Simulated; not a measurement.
**SiPH (singlet): PBE0, B3LYP, wB97M-V over a scan of the scale of all distances, 6-31G**

How well do these functionals follow the top wave-function level for SiPH (singlet) over a scan of the scale of all distances?

Program: an electronic-structure code, Gaussian basis. Level of theory: 6-31G, all electrons in the functionals. These are calculated values, not measurements.

The runs, in order: PBE0, B3LYP, wB97M-V, at 0.891; 1.000; 1.099; 1.324; 1.500; 1.729; 2.030; 2.396.

19 further runs of the same task are left out: 1 for a known fault of the program, 16 that didn't finish, 2 set aside as unsound or not needed.

## (1) What is computed

The geometry derives from a PBE0/def2-TZVP stationary point (not a proven minimum). All distances are scaled together.

3 atoms, charge 0, spin multiplicity 1.

Atoms are counted from 1 here; the program's logs count them from 0.

Bond lengths: Si1–P2 1.944 Å, Si1–H3 1.483 Å. Angles: P2–Si1–H3 180.0°.

No dispersion term is added; wB97M-V holds VV10 nonlocal correlation. B3LYP takes the VWN-RPA correlation.

The geometry shown and the zero of energy belong to the point 1.000. The yardstick, FCI, and other wave-function levels (R restricted, U unrestricted, valence and pair active spaces) come from earlier runs.

## (2) PBE0, 0.891

in.yaml

```yaml
crystal:
  periodic: [false, false, false]
  atoms:
    - {symbol: Si, position_ang: [0.000000, 0.000000, 0.137036]}
    - {symbol: P, position_ang: [0.000000, 0.000000, -1.595425]}
    - {symbol: H, position_ang: [0.000000, 0.000000, 1.458389]}
basis:
  gaussian: {orbitals: 6-31G}
magnetization: {spin_polarized: true, initial_magnetization: 0}
hamiltonian: {xc: {name: PBE0}}
output: {forces: true, orbitals: {seedname: orbitals}}
```

The run is started by

```bash
> dft run in.yaml --threads 1 --pin off --events-out ev --progress --plain --max-ram 2393MiB
```

What it wrote, shortened:

```text
Functional definition: PBE0
  name "PBE0"
  cite "Adamo & Barone, J. Chem. Phys. 110, 6158 (1999) doi:10.1063/1.478522"
  cite "Perdew, Burke & Ernzerhof, Phys. Rev. Lett. 77, 3865 (1996) doi:10.1103/PhysRevLett.77.3865"
  parent pbe
[...]
312 factors; integrals over basis functions are off by at most 1.2e-4 eV
[...]
mean field -17169.65102867 eV, -630.9730372963 hartree, gradient 1.1e-5 eV, S^2 0.000000; 0 other end points of the search recorded, 0 dependent functions left out
[...]
reference -17169.65104850 eV, -630.9730380248 hartree; 15, 15 occupied and 13, 13 virtual orbitals, 312 factors
Total energy: -17169.65104850 eV, -630.9730380248 hartree
Atom 0 at     0.000000     0.000000     0.137036 Å, force    -0.000000     0.000000     9.786273 eV/Å
Atom 1 at     0.000000     0.000000    -1.595425 Å, force     0.000000    -0.000000   -14.159167 eV/Å
Atom 2 at     0.000000     0.000000     1.458389 Å, force     0.000000    -0.000000     4.372893 eV/Å
Dipole moment:    -0.000000     0.000000     0.553391 e Å
```

It took 0.87 s on 1 thread of Arm Neoverse V2, shared host.

From the report: ⟨S²⟩ of the determinant 0.000 (pure singlet: 0.00).

## (3) PBE0, 1.000

in.yaml

```yaml
crystal:
  periodic: [false, false, false]
  atoms:
    - {symbol: Si, position_ang: [0.000000, 0.000000, 0.153800]}
    - {symbol: P, position_ang: [0.000000, 0.000000, -1.790600]}
    - {symbol: H, position_ang: [0.000000, 0.000000, 1.636800]}
basis:
  gaussian: {orbitals: 6-31G}
magnetization: {spin_polarized: true, initial_magnetization: 0}
hamiltonian: {xc: {name: PBE0}}
output: {forces: true, orbitals: {seedname: orbitals}}
```

The command is unchanged.

What it wrote, shortened:

```text
Functional definition: PBE0
  name "PBE0"
  cite "Adamo & Barone, J. Chem. Phys. 110, 6158 (1999) doi:10.1063/1.478522"
  cite "Perdew, Burke & Ernzerhof, Phys. Rev. Lett. 77, 3865 (1996) doi:10.1103/PhysRevLett.77.3865"
  parent pbe
[...]
312 factors; integrals over basis functions are off by at most 1.7e-4 eV
[...]
reference -17171.53671601 eV, -631.0423350278 hartree; 15, 15 occupied and 13, 13 virtual orbitals, 312 factors
Total energy: -17171.53671601 eV, -631.0423350278 hartree
Atom 0 at     0.000000     0.000000     0.153800 Å, force     0.000000    -0.000000     2.009041 eV/Å
Atom 1 at     0.000000     0.000000    -1.790600 Å, force    -0.000000     0.000000    -2.160925 eV/Å
Atom 2 at     0.000000     0.000000     1.636800 Å, force    -0.000000     0.000000     0.151884 eV/Å
Dipole moment:    -0.000000    -0.000000     0.524297 e Å
```

Wall time 0.99 s (1 thread of Arm Neoverse V2, shared host).

From the report: ⟨S²⟩ of the determinant 0.000 (pure singlet: 0.00).

The fields below are evaluated on a grid from the run's orbitals.

Frontier orbitals at PBE0/6-31G (alpha spin), with the share of their density that lies nearest to each atom:

```csv
orbital,energy (eV),lies on
HOMO,-7.25,P2 59 %; Si1 38 %
LUMO,-1.97,Si1 47 %; P2 43 %; H3 10 %
```

ELF in a plane through or near 3 of the atoms.

Ten even steps from '0' (0.00) to '9' (1.00):
```
0000000000001100000000000000
0000001221122321000000000000
0000123443334443100000000000
0001356655445654211000000000
0002467765556665322110000000
0003678877667776544443100000
0015788887777655677887410000
0016888534786101689999830000
0026886231482263499999950000
0026884684271776299999960000
0027884684271856299999960000
0026886252482364499999950000
0016888434675211689999830000
0015788877777655677887410000
0003678877667776544443100000
0002467765556665321110000000
0001356655445654211000000000
0000123443334443100000000000
0000001121122321000000000000
0000000000001100000000000000
```
The map spans 8.8 Å across and 5.2 Å up, centred on the molecule. Atoms in the plane (x, y in Å): Si1 (0.2, 0.0), P2 (-1.8, 0.0), H3 (1.6, 0.0).

On the surface of density 0.002 e/bohr³ the electrostatic potential runs from -0.44 V near P2 to 1.25 V near H3.

## (4) PBE0, 1.099

in.yaml

```yaml
crystal:
  periodic: [false, false, false]
  atoms:
    - {symbol: Si, position_ang: [0.000000, 0.000000, 0.169026]}
    - {symbol: P, position_ang: [0.000000, 0.000000, -1.967869]}
    - {symbol: H, position_ang: [0.000000, 0.000000, 1.798843]}
basis:
  gaussian: {orbitals: 6-31G}
magnetization: {spin_polarized: true, initial_magnetization: 0}
hamiltonian: {xc: {name: PBE0}}
output: {orbitals: {seedname: orbitals}}
```

Same command.

What it wrote, shortened:

```text
Functional definition: PBE0
  name "PBE0"
  cite "Adamo & Barone, J. Chem. Phys. 110, 6158 (1999) doi:10.1063/1.478522"
  cite "Perdew, Burke & Ernzerhof, Phys. Rev. Lett. 77, 3865 (1996) doi:10.1103/PhysRevLett.77.3865"
  parent pbe
[...]
312 factors; integrals over basis functions are off by at most 1.9e-4 eV
[...]
mean field -17171.29947838 eV, -631.0336167057 hartree, gradient 7.1e-6 eV, S^2 0.000000; 2 other end points of the search recorded, 0 dependent functions left out
reference -17171.29949791 eV, -631.0336174232 hartree; 15, 15 occupied and 13, 13 virtual orbitals, 312 factors
Total energy: -17171.29949791 eV, -631.0336174232 hartree
```

Wall time 1.1 s (1 thread of Arm Neoverse V2, shared host).

From the report: ⟨S²⟩ of the determinant 0.000 (pure singlet: 0.00).

From 1.000: +0.237 eV.

## (5) PBE0, 1.324

in.yaml

```yaml
crystal:
  periodic: [false, false, false]
  atoms:
    - {symbol: Si, position_ang: [0.000000, 0.000000, 0.203631]}
    - {symbol: P, position_ang: [0.000000, 0.000000, -2.370754]}
    - {symbol: H, position_ang: [0.000000, 0.000000, 2.167123]}
basis:
  gaussian: {orbitals: 6-31G}
magnetization: {spin_polarized: true, initial_magnetization: 0}
hamiltonian: {xc: {name: PBE0}}
output: {forces: true, orbitals: {seedname: orbitals}}
```

Launched as before.

What it wrote:

```text
Functional definition: PBE0
  name "PBE0"
  cite "Adamo & Barone, J. Chem. Phys. 110, 6158 (1999) doi:10.1063/1.478522"
  cite "Perdew, Burke & Ernzerhof, Phys. Rev. Lett. 77, 3865 (1996) doi:10.1103/PhysRevLett.77.3865"
  parent pbe
  parameter a = 0.25
  parameter kappa = 0.804
  parameter beta = 0.06672455060314922
  exchange = (1 - a)*pbe_x(kappa = kappa, mu = beta*pi^2/3) + a*exact_x
  correlation = pbe_c(beta = beta)
312 factors; integrals over basis functions are off by at most 2.0e-4 eV
mean field evaluation 1: about -17164.6474 eV, gradient 2.0e1 eV
mean field evaluation 2: about -17115.0238 eV, gradient 5.8e1 eV
mean field evaluation 4: about -17168.4166 eV, gradient 5.1e0 eV
mean field evaluation 8: about -17168.6409 eV, gradient 8.0e-1 eV
mean field evaluation 16: about -17168.6619 eV, gradient 4.3e-5 eV
mean field evaluation 32: about -17168.6632 eV, gradient 6.6e-2 eV
mean field evaluation 64: about -17168.9513 eV, gradient 3.9e-1 eV
mean field evaluation 96: about -17168.9612 eV, gradient 8.5e-6 eV
mean field evaluation 128: about -17168.1486 eV, gradient 3.6e0 eV
mean field -17168.96116771 eV, -630.9476853736 hartree, gradient 2.7e-5 eV, S^2 1.072264; 12 other end points of the search recorded, 0 dependent functions left out
the calculation of the forces begins
reference -17168.96119105 eV, -630.9476862314 hartree; 15, 15 occupied and 13, 13 virtual orbitals, 312 factors
Total energy: -17168.96119105 eV, -630.9476862314 hartree
Atom 0 at     0.000000     0.000000     0.203631 Å, force    -0.000000    -0.000000    -0.500063 eV/Å
Atom 1 at     0.000000     0.000000    -2.370754 Å, force     0.000000     0.000000     3.385281 eV/Å
Atom 2 at     0.000000     0.000000     2.167123 Å, force     0.000000     0.000000    -2.885218 eV/Å
Dipole moment:     0.000000     0.000000     0.159026 e Å
```

Wall time 5 s (1 thread of Arm Neoverse V2, shared host).

From the report: ⟨S²⟩ of the determinant 1.072 (pure singlet: 0.00). The determinant is far from a pure spin state, so its energy mixes those of several spin states (harmless only where they are near-degenerate, as at dissociation).

From 1.000: +2.576 eV.

Orbitals, density, ELF and potential are computed afterwards from the orbital file.

Frontier orbitals at PBE0/6-31G (alpha spin), with the share of their density that lies nearest to each atom:

| orbital | energy (eV) | lies on |
| --- | --- | --- |
| HOMO-1 | -6.29 | Si1 67 %; P2 28 % |
| HOMO | -6.29 | Si1 67 %; P2 28 % |
| LUMO | -3.79 | P2 54 %; H3 28 %; Si1 18 % |

ELF in a plane through or near 3 of the atoms.

Values, 10 rows by 14 columns:
```
0.00 0.00 0.01 0.05 0.05 0.03 0.07 0.11 0.05 0.01 0.00 0.00 0.00 0.00
0.00 0.01 0.18 0.45 0.38 0.17 0.35 0.46 0.25 0.06 0.02 0.00 0.00 0.00
0.00 0.04 0.43 0.75 0.68 0.29 0.58 0.70 0.48 0.23 0.34 0.18 0.00 0.00
0.00 0.10 0.65 0.89 0.85 0.48 0.78 0.66 0.71 0.70 0.97 0.93 0.04 0.00
0.00 0.13 0.70 0.20 0.16 0.56 0.49 0.56 0.28 0.96 1.00 1.00 0.40 0.00
0.00 0.13 0.69 0.48 0.49 0.55 0.36 0.76 0.20 0.98 1.00 1.00 0.52 0.00
0.00 0.12 0.70 0.60 0.48 0.54 0.72 0.18 0.54 0.88 1.00 0.99 0.19 0.00
0.00 0.07 0.57 0.86 0.81 0.38 0.70 0.79 0.63 0.45 0.77 0.63 0.01 0.00
0.00 0.03 0.35 0.67 0.59 0.25 0.51 0.63 0.40 0.15 0.17 0.05 0.00 0.00
0.00 0.00 0.06 0.21 0.18 0.09 0.20 0.28 0.13 0.02 0.00 0.00 0.00 0.00
```
The map spans 9.9 Å across and 5.2 Å up, centred on the molecule. Atoms in the plane (x, y in Å): Si1 (0.2, 0.0), P2 (-2.4, 0.0), H3 (2.2, 0.0).

On the surface of density 0.002 e/bohr³ the electrostatic potential runs from -0.23 to 1.13 V.

The spin density lies nearest to P2 50 % (beta excess); Si1 44 %.

## (6) PBE0, 1.500

in.yaml

```yaml
crystal:
  periodic: [false, false, false]
  atoms:
    - {symbol: Si, position_ang: [0.000000, 0.000000, 0.230700]}
    - {symbol: P, position_ang: [0.000000, 0.000000, -2.685900]}
    - {symbol: H, position_ang: [0.000000, 0.000000, 2.455200]}
basis:
  gaussian: {orbitals: 6-31G}
magnetization: {spin_polarized: true, initial_magnetization: 0}
hamiltonian: {xc: {name: PBE0}}
output: {forces: true, orbitals: {seedname: orbitals}}
```

Launched as before.

What it wrote:

```text
Functional definition: PBE0
  name "PBE0"
  cite "Adamo & Barone, J. Chem. Phys. 110, 6158 (1999) doi:10.1063/1.478522"
  cite "Perdew, Burke & Ernzerhof, Phys. Rev. Lett. 77, 3865 (1996) doi:10.1103/PhysRevLett.77.3865"
  parent pbe
  parameter a = 0.25
  parameter kappa = 0.804
  parameter beta = 0.06672455060314922
  exchange = (1 - a)*pbe_x(kappa = kappa, mu = beta*pi^2/3) + a*exact_x
  correlation = pbe_c(beta = beta)
312 factors; integrals over basis functions are off by at most 1.8e-4 eV
mean field evaluation 1: about -17160.6395 eV, gradient 2.2e1 eV
mean field evaluation 2: about -17094.2122 eV, gradient 6.7e1 eV
mean field evaluation 4: about -17163.3229 eV, gradient 1.9e1 eV
mean field evaluation 8: about -17166.5760 eV, gradient 2.8e-2 eV
mean field evaluation 16: about -17166.5763 eV, gradient 1.1e-5 eV
mean field evaluation 32: about -17167.3400 eV, gradient 1.9e-5 eV
mean field evaluation 64: about -17167.0603 eV, gradient 2.0e0 eV
mean field evaluation 96: about -17166.5763 eV, gradient 5.7e-5 eV
mean field evaluation 128: about -17166.6570 eV, gradient 3.6e0 eV
mean field evaluation 160: about -17166.6075 eV, gradient 3.2e0 eV
mean field -17167.35416599 eV, -630.8886291496 hartree, gradient 8.4e-9 eV, S^2 1.842767; 16 other end points of the search recorded, 0 dependent functions left out
the calculation of the forces begins
reference -17167.35418965 eV, -630.8886300189 hartree; 15, 15 occupied and 13, 13 virtual orbitals, 312 factors
Total energy: -17167.35418965 eV, -630.8886300189 hartree
Atom 0 at     0.000000     0.000000     0.230700 Å, force     0.000000     0.000000    -0.411758 eV/Å
Atom 1 at     0.000000     0.000000    -2.685900 Å, force     0.000000    -0.000000     1.578241 eV/Å
Atom 2 at     0.000000     0.000000     2.455200 Å, force    -0.000000    -0.000000    -1.166483 eV/Å
Dipole moment:     0.000000    -0.000000     0.147330 e Å
```

It took 6.5 s on 1 thread of Arm Neoverse V2, shared host.

From the report: ⟨S²⟩ of the determinant 1.843 (pure singlet: 0.00). The determinant is far from a pure spin state, so its energy mixes those of several spin states (harmless only where they are near-degenerate, as at dissociation).

From 1.000: +4.183 eV.

## (7) PBE0, 1.729

in.yaml

```yaml
crystal:
  periodic: [false, false, false]
  atoms:
    - {symbol: Si, position_ang: [0.000000, 0.000000, 0.265920]}
    - {symbol: P, position_ang: [0.000000, 0.000000, -3.095947]}
    - {symbol: H, position_ang: [0.000000, 0.000000, 2.830027]}
basis:
  gaussian: {orbitals: 6-31G}
magnetization: {spin_polarized: true, initial_magnetization: 0}
hamiltonian: {xc: {name: PBE0}}
output: {orbitals: {seedname: orbitals}}
```

Launched as before.

What it wrote, shortened:

```text
Functional definition: PBE0
  name "PBE0"
  cite "Adamo & Barone, J. Chem. Phys. 110, 6158 (1999) doi:10.1063/1.478522"
  cite "Perdew, Burke & Ernzerhof, Phys. Rev. Lett. 77, 3865 (1996) doi:10.1103/PhysRevLett.77.3865"
  parent pbe
[...]
312 factors; integrals over basis functions are off by at most 1.2e-4 eV
[...]
mean field -17166.44019162 eV, -630.8550412111 hartree, gradient 3.5e-6 eV, S^2 2.824740; 7 other end points of the search recorded, 0 dependent functions left out
reference -17166.44021856 eV, -630.8550422010 hartree; 15, 15 occupied and 13, 13 virtual orbitals, 312 factors
Total energy: -17166.44021856 eV, -630.8550422010 hartree
```

Wall time 2.6 s (1 thread of Arm Neoverse V2, shared host).

From the report: ⟨S²⟩ of the determinant 2.825 (pure singlet: 0.00). The determinant is far from a pure spin state, so its energy mixes those of several spin states (harmless only where they are near-degenerate, as at dissociation).

From 1.000: +5.096 eV.

## (8) PBE0, 2.030

in.yaml

```yaml
crystal:
  periodic: [false, false, false]
  atoms:
    - {symbol: Si, position_ang: [0.000000, 0.000000, 0.312214]}
    - {symbol: P, position_ang: [0.000000, 0.000000, -3.634918]}
    - {symbol: H, position_ang: [0.000000, 0.000000, 3.322704]}
basis:
  gaussian: {orbitals: 6-31G}
magnetization: {spin_polarized: true, initial_magnetization: 0}
hamiltonian: {xc: {name: PBE0}}
output: {forces: true, orbitals: {seedname: orbitals}}
```

Same command.

What it wrote:

```text
Functional definition: PBE0
  name "PBE0"
  cite "Adamo & Barone, J. Chem. Phys. 110, 6158 (1999) doi:10.1063/1.478522"
  cite "Perdew, Burke & Ernzerhof, Phys. Rev. Lett. 77, 3865 (1996) doi:10.1103/PhysRevLett.77.3865"
  parent pbe
  parameter a = 0.25
  parameter kappa = 0.804
  parameter beta = 0.06672455060314922
  exchange = (1 - a)*pbe_x(kappa = kappa, mu = beta*pi^2/3) + a*exact_x
  correlation = pbe_c(beta = beta)
312 factors; integrals over basis functions are off by at most 2.4e-4 eV
mean field evaluation 1: about -17156.4182 eV, gradient 1.7e1 eV
mean field evaluation 2: about -17070.3134 eV, gradient 6.0e1 eV
mean field evaluation 4: about -17107.9769 eV, gradient 5.7e1 eV
mean field evaluation 8: about -17162.7776 eV, gradient 3.9e-1 eV
mean field evaluation 16: about -17162.9802 eV, gradient 1.3e0 eV
mean field evaluation 32: about -17165.5595 eV, gradient 1.4e-4 eV
mean field evaluation 64: about -17166.1116 eV, gradient 7.9e-1 eV
mean field evaluation 96: about -17166.0155 eV, gradient 1.5e-1 eV
mean field -17166.12006949 eV, -630.8432769396 hartree, gradient 3.7e-7 eV, S^2 2.975796; 9 other end points of the search recorded, 0 dependent functions left out
the calculation of the forces begins
reference -17166.12009973 eV, -630.8432780509 hartree; 15, 15 occupied and 13, 13 virtual orbitals, 312 factors
Total energy: -17166.12009973 eV, -630.8432780509 hartree
Atom 0 at     0.000000     0.000000     0.312214 Å, force    -0.000000     0.000000     0.005341 eV/Å
Atom 1 at     0.000000     0.000000    -3.634918 Å, force    -0.000000    -0.000000     0.147433 eV/Å
Atom 2 at     0.000000     0.000000     3.322704 Å, force     0.000000    -0.000000    -0.152774 eV/Å
Dipole moment:     0.000000     0.000000     0.019767 e Å
```

Wall time 4.8 s (1 thread of Arm Neoverse V2, shared host).

From the report: ⟨S²⟩ of the determinant 2.976 (pure singlet: 0.00). The determinant is far from a pure spin state, so its energy mixes those of several spin states (harmless only where they are near-degenerate, as at dissociation).

From 1.000: +5.417 eV.

## (9) PBE0, 2.396

in.yaml

```yaml
crystal:
  periodic: [false, false, false]
  atoms:
    - {symbol: Si, position_ang: [0.000000, 0.000000, 0.368505]}
    - {symbol: P, position_ang: [0.000000, 0.000000, -4.290278]}
    - {symbol: H, position_ang: [0.000000, 0.000000, 3.921773]}
basis:
  gaussian: {orbitals: 6-31G}
magnetization: {spin_polarized: true, initial_magnetization: 0}
hamiltonian: {xc: {name: PBE0}}
output: {forces: true, orbitals: {seedname: orbitals}}
```

The command is unchanged.

What it wrote:

```text
Functional definition: PBE0
  name "PBE0"
  cite "Adamo & Barone, J. Chem. Phys. 110, 6158 (1999) doi:10.1063/1.478522"
  cite "Perdew, Burke & Ernzerhof, Phys. Rev. Lett. 77, 3865 (1996) doi:10.1103/PhysRevLett.77.3865"
  parent pbe
  parameter a = 0.25
  parameter kappa = 0.804
  parameter beta = 0.06672455060314922
  exchange = (1 - a)*pbe_x(kappa = kappa, mu = beta*pi^2/3) + a*exact_x
  correlation = pbe_c(beta = beta)
313 factors; integrals over basis functions are off by at most 2.4e-4 eV
mean field evaluation 1: about -17151.4866 eV, gradient 1.8e1 eV
mean field evaluation 2: about -17055.0105 eV, gradient 6.0e1 eV
mean field evaluation 4: about -17079.5867 eV, gradient 5.5e1 eV
mean field evaluation 8: about -17161.5583 eV, gradient 4.2e-1 eV
mean field evaluation 16: about -17164.0009 eV, gradient 1.7e-1 eV
mean field evaluation 32: about -17165.2218 eV, gradient 6.7e-5 eV
mean field evaluation 64: about -17159.6276 eV, gradient 1.4e1 eV
mean field evaluation 96: about -17165.2208 eV, gradient 1.3e-1 eV
mean field -17166.01853929 eV, -630.8395457738 hartree, gradient 1.7e-8 eV, S^2 2.997501; 5 other end points of the search recorded, 0 dependent functions left out
the calculation of the forces begins
reference -17166.01857203 eV, -630.8395469768 hartree; 15, 15 occupied and 13, 13 virtual orbitals, 313 factors
Total energy: -17166.01857203 eV, -630.8395469768 hartree
Atom 0 at     0.000000     0.000000     0.368505 Å, force     0.000000    -0.000000     0.015056 eV/Å
Atom 1 at     0.000000     0.000000    -4.290278 Å, force    -0.000000     0.000000     0.032481 eV/Å
Atom 2 at     0.000000     0.000000     3.921773 Å, force     0.000000     0.000000    -0.047537 eV/Å
Dipole moment:     0.000000     0.000000     0.007550 e Å
```

Run time: 5.5 s. Hardware: 1 thread of Arm Neoverse V2, shared host.

From the report: ⟨S²⟩ of the determinant 2.998 (pure singlet: 0.00). The determinant is far from a pure spin state, so its energy mixes those of several spin states (harmless only where they are near-degenerate, as at dissociation).

From 1.000: +5.518 eV.

## (10) B3LYP, 0.891

in.yaml

```yaml
crystal:
  periodic: [false, false, false]
  atoms:
    - {symbol: Si, position_ang: [0.000000, 0.000000, 0.137036]}
    - {symbol: P, position_ang: [0.000000, 0.000000, -1.595425]}
    - {symbol: H, position_ang: [0.000000, 0.000000, 1.458389]}
basis:
  gaussian: {orbitals: 6-31G}
magnetization: {spin_polarized: true, initial_magnetization: 0}
hamiltonian: {xc: {name: B3LYP}}
```

The command is unchanged.

What it wrote, shortened:

```text
Functional definition: B3LYP
  name "B3LYP"
  cite "Stephens, Devlin, Chabalowski & Frisch, J. Phys. Chem. 98, 11623 (1994) doi:10.1021/j100096a001"
  cite "Becke, Phys. Rev. A 38, 3098 (1988) doi:10.1103/PhysRevA.38.3098"
  cite "Lee, Yang & Parr, Phys. Rev. B 37, 785 (1988) doi:10.1103/PhysRevB.37.785"
  cite "Vosko, Wilk & Nusair, Can. J. Phys. 58, 1200 (1980) doi:10.1139/p80-159"
[...]
312 factors; integrals over basis functions are off by at most 1.2e-4 eV
[...]
mean field -17177.54460493 eV, -631.2631208733 hartree, gradient 8.4e-5 eV, S^2 0.000000; 0 other end points of the search recorded, 0 dependent functions left out
reference -17177.54478465 eV, -631.2631274777 hartree; 15, 15 occupied and 13, 13 virtual orbitals, 312 factors
Total energy: -17177.54478465 eV, -631.2631274777 hartree
```

Run time: 0.72 s. Hardware: 1 thread of Arm Neoverse V2, shared host.

From the report: ⟨S²⟩ of the determinant 0.000 (pure singlet: 0.00).

(Continued in part 2 of 3.)
